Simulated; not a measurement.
Computed properties of MgTe

MgTe:
```
MgTe
1.0
    0.00000     3.23193     3.23193
    3.23193     0.00000     3.23193
    3.23193     3.23193     0.00000
Te Mg
1 1
Direct
  0.75000   0.75000   0.75000
  0.00000   0.00000   0.00000
```

Space group F-43m (No. 216), zinc blende; conventional cell a = b = c = 6.464 Å, α = β = γ = 90.00°.

Method: HSE06 (plane waves, PAW). Geometry: relaxed at this level of theory. Other levels are named where they apply.

**Cell and energy**

```json
{
 "volume_per_atom": "33.76 Å³",
 "density": "3.74 g/cm³"
}
```

**Electronic structure**

```json
{
  "band_gap": "3.27 eV (direct)",
  "valence_band_maximum": "at Γ",
  "conduction_band_minimum": "at Γ"
}
```

**Mechanics**

```json
{
 "Bulk modulus (Birch–Murnaghan fit)": "37.0 GPa",
 "Pressure derivative B′": "4.1"
}
```

**Charges**

```json
{
  "bader_charges": "Te -1.59, Mg +1.59 e"
}
```

Measured values beside these (the calculation is for a static lattice, so differences also hold thermal and zero-point effects unless the basis says static lattice):

```tsv
quantity	measured	HSE06	basis and source
gap (eV)	3.67	3.27 (no spin–orbit coupling)	0 K or low temperature; 2 K; as given in arXiv:1206.3780
```

Symmetry was held in the HSE06 relaxation. The hybrid was solved on a coarse mesh, the path and, where they were found, the r²SCAN edge points; its band edges are the extreme levels among these. Scalar-relativistic: spin–orbit coupling is off unless named, which matters more the heavier the elements.

Potentials: the later of the program's two PAW sets.
